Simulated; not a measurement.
# AlNi: computed property card

AlNi:
```yaml
crystal:
  lattice:
    - [2.86238, 0.00000, 0.00000]
    - [0.00000, 2.86238, 0.00000]
    - [0.00000, 0.00000, 2.86238]
  atoms:
    - { symbol: Al, position: [0.00000, 0.00000, 0.00000] }
    - { symbol: Ni, position: [0.50000, 0.50000, 0.50000] }
```

Space group Pm-3m (No. 221), CsCl type; conventional cell a = b = c = 2.8624 Å, α = β = γ = 90.00°.

Method: DFT-PBEsol with PAW potentials. The cell and atoms are relaxed at this level. Other levels are named where they apply.

### Cell and energy

* **Volume per atom**: 11.73 Å³
* **Density**: 6.07 g/cm³
* **Formation energy from the elements (no fitted shifts)**: -0.67 eV/atom

### Electronic structure

- Electronic character = metallic (no gap)
- Density of states at the Fermi level = 0.41 states/eV per atom (mean over ±0.08 eV)

### Mechanics

- Bulk modulus (Birch–Murnaghan fit): 173 GPa
- Pressure derivative B′: 4.3
- Elastic constants (relaxed ions, GPa): C11 = 224, C12 = 147, C44 = 128
- Mechanical stability: stable (all eigenvalues of C positive)
- Hill bulk and shear moduli: 173 and 79.2 GPa
- Young's modulus: 206 GPa
- Poisson's ratio: 0.30
- Debye temperature from the elastic constants: 529 K

### Phonons

- Highest zone-centre frequency = 302 cm^-1
- Zone-centre stability = no imaginary mode at Γ

Measured values beside these (the calculation is for a static lattice, so differences also hold thermal and zero-point effects unless the basis says static lattice):

| quantity | measured | PBEsol | basis and source |
|---|---|---|---|
| a (Å) | 2.882 | 2.862 | static lattice; 0 K; as given in H. Levämäki, M. P. J. Punkkinen, K. Kokko et al., Physical Review B (2014), arXiv:1402.3671 |
| B₀ (GPa) | 156 | 173 | room temperature; as given in arXiv:1910.09660 |
| ΔH_f (eV/atom) | -0.64 | -0.67 | room temperature; 298 K; as given in Amanda Wang, Ryan Kingsbury, Matthew McDermott et al., Scientific Reports (2021), doi:10.1038/s41598-021-94550-5 |

The PBEsol relaxation kept the symmetry of its start. No spin polarisation was allowed. As this level gives no gap, shear constants depend on the k-mesh and smearing (Fermi–Dirac, 0.1 eV here). As this level gives no gap, phonon frequencies hold no LO–TO term and depend on the k-mesh and smearing (Fermi–Dirac, 0.1 eV here). The references are the lowest solids computed at this level, not always the standard phases.

Potentials: the later of the program's two PAW sets.
